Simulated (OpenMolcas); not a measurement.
# H2O+ (SMILES [OH2+]), step by step

Wanted: a series of 9 runs (ROHF/6-31G, CASSCF(7,6)/6-31G, CASPT2(7,6)/6-31G, CASPT2[IPEA 0](7,6)/6-31G, SC-NEVPT2(7,6)/6-31G, PC-NEVPT2(7,6)/6-31G, MC-PDFT[tPBE](7,6)/6-31G, MRCI(7,6)/6-31G, and more) of H2O+. 

The calculation is run with OpenMolcas 26.06.

**Experimental background.**

Rovibronic levels of the Ã⁺ state were measured by PFI-ZEKE photoelectron spectroscopy on a supersonic beam of water in rare gas [1]. Relative to the ground level of the cation, and with linear-molecule bending labels, the term values include 12493.9 ± 1.1 cm⁻¹ for an N = 1 level of Π(060), 13408.8 ± 1.1 cm⁻¹ for the 0₀₀ level of Σ(070) and 14334.4 ± 1.1 cm⁻¹ for the 1₁₁ level of Π(080), F₁ component [1]. These three agree within 1 cm⁻¹ with earlier experimental values tabulated in the same paper [1]. A level at 9920.5 ± 1.1 cm⁻¹ is assigned tentatively to 1₀₁ of Σ(030), from the only line observed and by analogy with Σ(070) [1]. All four levels contain several quanta of bending, so none of them gives the separation of the two potential minima; the matching calculation is one of rovibronic levels with Renner–Teller coupling, not a difference of static energies.

The geometry was retrieved by laser-induced electron diffraction (FT-LIED) on isolated molecules in a 3.2 µm laser field [2]. At 3.4 V/Å, Gaussian fits to the Fourier spectrum give an O–H distance of 1.24 ± 0.08 Å and an H–H distance of 2.04 ± 0.08 Å, from which the H–O–H angle is 111 ± 7° [2]. At 2.5, 3.1 and 3.8 V/Å the O–H distances are 1.14, 1.21 and 1.35 Å, with angles of 115, 117 and 109° [2]. The retrieved bond length rises with field, though the steps between neighbouring fields are comparable with the uncertainty quoted at 3.4 V/Å; the angles differ by little more than the uncertainty quoted at 3.4 V/Å. These are structures of the field-dressed cation: the usual field-free bond length is about 1.0 Å, so a calculation without the field should give a distinctly shorter bond.

Sources

[1] "High-resolution photoelectron-spectroscopic investigation of the H$_2$O$^+$ cation in its ${\mathrm {\tilde A^+}}$ electronic state" (2017, arXiv:1705.00974)
[2] "Imaging an isolated water molecule using a single electron wave packet" (2019, arXiv:1906.06998)

The runs below aren't set against these values.

## Step 1: The molecule

The species is H2O+ (3 atoms), meant as a doublet with charge +1. SMILES: `[OH2+]`. The O1–H3 distance was set to 2.511 Å, away from the relaxed value. At this shape a bond of the SMILES string is far longer than usual.

Bond lengths: O1–H2 1.005 Å.

## Step 2: The energy at ROHF/6-31G (run 1)

Input file step1.inp:

```
&GATEWAY
  BasLib=$CurrDir
  Coord
  3
  angstrom
  O       -0.295891       1.669104       0.032163
  H        0.451859       2.156974       0.492493
  H       -0.232290      -0.828700      -0.220940
  Basis=6-31G
  Group=NoSym

&SEWARD

&SCF
  UHF
  Charge=1
  Spin=2
  PrOrbitals=1 1

&RASSCF
  FileOrb=$Project.UnaOrb
  Spin=2
  Nactel=1 0 0
  Inactive=4
  Ras2=1
  OutOrbitals=Canonical
  OrbListing=Nothing
```

The basis set 6-31G is read from a file made from the Basis Set Exchange's data (not shown).

Command:

```
$ export MOLCAS_MEM=1860
$ pymolcas step1.inp > step1.log
```

Standard output:

```text
--- Start Module: gateway ---
[...]
--- Stop Module: gateway /rc=_RC_ALL_IS_WELL_ ---
[...]
      Basis functions           13
[...]
--- Start Module: scf ---
[...]
       Convergence after  17 Iterations
[...]
::    Total SCF energy                                -75.4498450767
[...]
      Total spin, S                                     0.8986244207
[...]
--- Stop Module: scf /rc=_RC_ALL_IS_WELL_ ---
--- Start Module: rasscf ---
[...]
      Number of active orbitals                  1
[...]
      Spin quantum number                      0.5
[...]
      Active orbitals                            1
[...]
      Number of CSFs                             1
[...]
      Number of root(s) required                 1
[...]
      Convergence after 16 iterations
[...]
      printout of CI-coefficients larger than  0.05 for root  1
      energy=     -75.399959
      conf/sym  1     Coeff  Weight
             1  u   1.00000 1.00000
      Natural orbitals and occupation numbers for root  1
      sym 1:   1.000000
      ************************************************************************************************************************
      *                                                    Final results                                                     *
[...]
::    RASSCF root number  1 Total energy:    -75.39995876
[...]
      Total electronic charge=    9.000000
      Total            charge=    1.000000
[...]
      Dipole Moment (debye):
      Origin of the operator (angstrom)=   -0.2505    1.5566    0.0438
                   X=  1.9238E+00               Y= -8.7078E+00               Z=  3.7630E-02           Total=  8.9179E+00
      Center of Charge (angstrom)
[...]
--- Stop Module: rasscf /rc=_RC_ALL_IS_WELL_ ---
[...]
```

It took 2.5 s on 1 thread of Arm Neoverse V1, shared host; peak memory 0.37 GiB.

## Step 3: A single-point energy at CASSCF(7,6)/6-31G (run 2)

Input file step2.input:

```
* H2O CASSCF

&GATEWAY
  BasLib=$CurrDir
  Coord
  3
  angstrom
  O       -0.295891       1.669104       0.032163
  H        0.451859       2.156974       0.492493
  H       -0.232290      -0.828700      -0.220940
  Basis=6-31G
  Group=NoSym

&SEWARD

&RASSCF
  FileOrb=$CurrDir/step1.RasOrb
  Spin=2
  Nactel=7 0 0
  Inactive=1
  Ras2=6
  OrbListing=Nothing
  OrbAppear=Compact
```

The basis set 6-31G is read from a file made from the Basis Set Exchange's data (not shown).

Command:

```
$ export MOLCAS_MEM=1860
$ pymolcas step2.input > step2.log
```

Standard output:

```text
--- Start Module: gateway ---
[...]
--- Stop Module: gateway /rc=_RC_ALL_IS_WELL_ ---
--- Start Module: seward ---
[...]
      Basis functions           13
--- Stop Module: seward /rc=_RC_ALL_IS_WELL_ ---
--- Start Module: rasscf ---
[...]
      Number of active orbitals                  6
[...]
      Spin quantum number                      0.5
[...]
      Active orbitals                            6
[...]
      Number of CSFs                           210
[...]
      Number of root(s) required                 1
[...]
      Convergence after 10 iterations
[...]
      printout of CI-coefficients larger than  0.05 for root  1
      energy=     -75.480253
      conf/sym  111111     Coeff  Weight
             1  222u00  -0.82917 0.68752
             5  22udu0   0.31401 0.09860
             6  22uud0   0.18555 0.03443
            32  220u20  -0.40195 0.16156
            61  202u02  -0.08527 0.00727
      Natural orbitals and occupation numbers for root  1
      sym 1:   1.998942   1.972276   1.532478   1.000000   0.467636   0.028667
      ************************************************************************************************************************
      *                                                    Final results                                                     *
[...]
::    RASSCF root number  1 Total energy:    -75.48025284
[...]
      Total electronic charge=    9.000000
      Total            charge=    1.000000
[...]
      Dipole Moment (debye):
      Origin of the operator (angstrom)=   -0.2505    1.5566    0.0438
                   X=  1.8460E+00               Y= -3.6933E-01               Z=  9.5533E-01           Total=  2.1111E+00
      Center of Charge (angstrom)
[...]
--- Stop Module: rasscf /rc=_RC_ALL_IS_WELL_ ---
[...]
```

Run time: 2 s. Hardware: 1 thread of Arm Neoverse V1, shared host; peak memory 0.37 GiB.

Runs 3 to 7 aren't shown in full; the table further down has their settings and results.

## Step 4: The energy at MRCI(7,6)/6-31G (run 8)

Input file step8.inp:

```
* H2O MRCI

&GATEWAY
 BasLib
 $CurrDir
 Coord
 3
 angstrom
 O       -0.295891       1.669104       0.032163
 H        0.451859       2.156974       0.492493
 H       -0.232290      -0.828700      -0.220940
 Basis
 6-31G
 Group
 NoSym

&SEWARD

&RASSCF
 FileOrb
 $CurrDir/step2.RasOrb
 Spin
 2
 Nactel
 7 0 0
 Inactive
 1
 Ras2
 6
 OrbListing
 Nothing
 OrbAppear
 Compact

&MOTRA
 LumOrb
 Frozen
 1

&GUGA
 Electrons
 7
 Spin
 2
 Inactive
 0
 Active
 6
 CIAll
 1

&MRCI
 SDCI
```

The basis set 6-31G is read from a file made from the Basis Set Exchange's data (not shown).

Command:

```
$ export MOLCAS_MEM=1860
$ pymolcas step8.inp > step8.log
```

Standard output:

```text
--- Start Module: gateway ---
[...]
--- Stop Module: gateway /rc=_RC_ALL_IS_WELL_ ---
[...]
      Basis functions           13
[...]
      Number of active orbitals                  6
[...]
      Spin quantum number                      0.5
[...]
      Active orbitals                            6
[...]
      Number of CSFs                           210
[...]
      Number of root(s) required                 1
[...]
      Convergence after  6 iterations
[...]
      printout of CI-coefficients larger than  0.05 for root  1
      energy=     -75.480253
      conf/sym  111111     Coeff  Weight
             1  222u00  -0.82923 0.68762
             5  22udu0   0.31395 0.09856
             6  22uud0   0.18551 0.03442
            32  220u20  -0.40188 0.16151
            61  202u02  -0.08528 0.00727
      Natural orbitals and occupation numbers for root  1
      sym 1:   1.998942   1.972276   1.532638   1.000000   0.467476   0.028667
      ************************************************************************************************************************
      *                                                    Final results                                                     *
[...]
::    RASSCF root number  1 Total energy:    -75.48025284
[...]
      Dipole Moment (debye):
      Origin of the operator (angstrom)=   -0.2505    1.5566    0.0438
                   X=  1.8461E+00               Y= -3.7071E-01               Z=  9.5520E-01           Total=  2.1114E+00
      Center of Charge (angstrom)
[...]
      *** WARNING: Default frozen orbitals is overwritten by user input.
      *** Default values:   1
[...]
--- Start Module: guga ---
[...]
--- Stop Module: guga /rc=_RC_ALL_IS_WELL_ ---
--- Start Module: mrci ---
[...]
       (But an ACPF correction will be computed)
       USE THE DEFAULT ACPF G-VALUE GFAC=  0.28571428571428570
[...]
                      CI ENERGY:   -75.53138158
[...]
                ACPF CORRECTION:    -0.00074637
[...]
      Total electronic charge=    9.000000
      Total            charge=    1.000000
[...]
     ACPF CORRECTION:     -0.00074637
[...]
  CI State   1     Total energy:    -75.53138158     QDav:     -0.00105105     QACPF:     -0.00074637
[...]
--- Stop Module: mrci /rc=_RC_ALL_IS_WELL_ ---
[...]
```

Run time: 2.4 s. Hardware: 1 thread of Arm Neoverse V1, shared host; peak memory 0.37 GiB.

## Step 5: The energy at MRACPF(7,6)/6-31G (run 9)

Input file step9.input:

```
>>> EXPORT MOLCAS_PRINT=2

&GATEWAY
 BASLIB=$CurrDir
 COORD
 3
 angstrom
 O       -0.295891       1.669104       0.032163
 H        0.451859       2.156974       0.492493
 H       -0.232290      -0.828700      -0.220940
 BASIS=6-31G
 GROUP=NoSym

&SEWARD

&RASSCF
 FILEORB=$CurrDir/step2.RasOrb
 SPIN=2
 NACTEL=7 0 0
 INACTIVE=1
 RAS2=6
 ORBLISTING=Nothing
 ORBAPPEAR=Compact

&MOTRA
 LUMORB
 FROZEN=1

&GUGA
 ELECTRONS=7
 SPIN=2
 INACTIVE=0
 ACTIVE=6
 CIALL=1

&MRCI
 ACPF
```

The basis set 6-31G is read from a file made from the Basis Set Exchange's data (not shown).

Command:

```
$ export MOLCAS_MEM=1860
$ pymolcas step9.input > step9.log
```

Standard output:

```text
--- Start Module: gateway ---
[...]
--- Stop Module: gateway /rc=_RC_ALL_IS_WELL_ ---
[...]
      Basis functions           13
[...]
      Number of active orbitals                  6
[...]
      Spin quantum number                      0.5
[...]
      Active orbitals                            6
[...]
      Number of CSFs                           210
[...]
      Number of root(s) required                 1
[...]
      Convergence after  6 iterations
[...]
      printout of CI-coefficients larger than  0.05 for root  1
      energy=     -75.480253
      conf/sym  111111     Coeff  Weight
             1  222u00  -0.82923 0.68762
             5  22udu0   0.31395 0.09856
             6  22uud0   0.18551 0.03442
            32  220u20  -0.40188 0.16151
            61  202u02  -0.08528 0.00727
      Natural orbitals and occupation numbers for root  1
      sym 1:   1.998942   1.972276   1.532638   1.000000   0.467476   0.028667
      ************************************************************************************************************************
      *                                                    Final results                                                     *
[...]
::    RASSCF root number  1 Total energy:    -75.48025284
[...]
      Dipole Moment (debye):
      Origin of the operator (angstrom)=   -0.2505    1.5566    0.0438
                   X=  1.8461E+00               Y= -3.7071E-01               Z=  9.5520E-01           Total=  2.1114E+00
      Center of Charge (angstrom)
[...]
      *** WARNING: Default frozen orbitals is overwritten by user input.
      *** Default values:   1
[...]
--- Start Module: guga ---
[...]
--- Stop Module: guga /rc=_RC_ALL_IS_WELL_ ---
--- Start Module: mrci ---
[...]
       USE THE DEFAULT ACPF G-VALUE GFAC=  0.28571428571428570
[...]
    MR ACPF CALCULATION.
[...]
            REFERENCE CI ENERGY:   -75.48025284
[...]
        ACPF CORRELATION ENERGY:    -0.05189086
                    ACPF ENERGY:   -75.53214370
[...]
      Total electronic charge=    9.000000
      Total            charge=    1.000000
[...]
  ACPF State   1     Total energy:    -75.53214370
[...]
--- Stop Module: mrci /rc=_RC_ALL_IS_WELL_ ---
[...]
```

It took 2.4 s on 1 thread of Arm Neoverse V1, shared host; peak memory 0.37 GiB.

## Step 6: Overview of the runs

```tsv
run	level	active rule	inactive	energy (Eh)	wall time
1	ROHF/6-31G	–	–	-75.399959	2.5 s
2	CASSCF(7,6)/6-31G	full valence	1	-75.480253	2 s
3	CASPT2(7,6)/6-31G	full valence	1	-75.524949	1.9 s
4	CASPT2[IPEA 0](7,6)/6-31G	full valence	1	-75.526625	1.9 s
5	SC-NEVPT2(7,6)/6-31G	full valence	1	-75.520089	1.9 s
6	PC-NEVPT2(7,6)/6-31G	full valence	1	-75.522160	2 s
7	MC-PDFT[tPBE](7,6)/6-31G	full valence	1	-75.682934	2.1 s
8	MRCI(7,6)/6-31G	full valence	1	-75.531382	2.4 s
9	MRACPF(7,6)/6-31G	full valence	1	-75.532144	2.4 s
```

## Step 7: Outcome

```
                              quantity         value
run 9, MRACPF(7,6)/6-31G: total energy  -75.53214 Eh
```

Below the ROHF energy at the same shape and in the same basis (6-31G): CASSCF(7,6) -80.3 mEh; CASPT2(7,6) -125.0 mEh; CASPT2[IPEA 0](7,6) -126.7 mEh; SC-NEVPT2(7,6) -120.1 mEh; PC-NEVPT2(7,6) -122.2 mEh; MRCI(7,6) -131.4 mEh. Active-space methods hold only the correlation inside their space unless a perturbation or CI step follows. All runs together took 19 s, the longest 2.5 s.
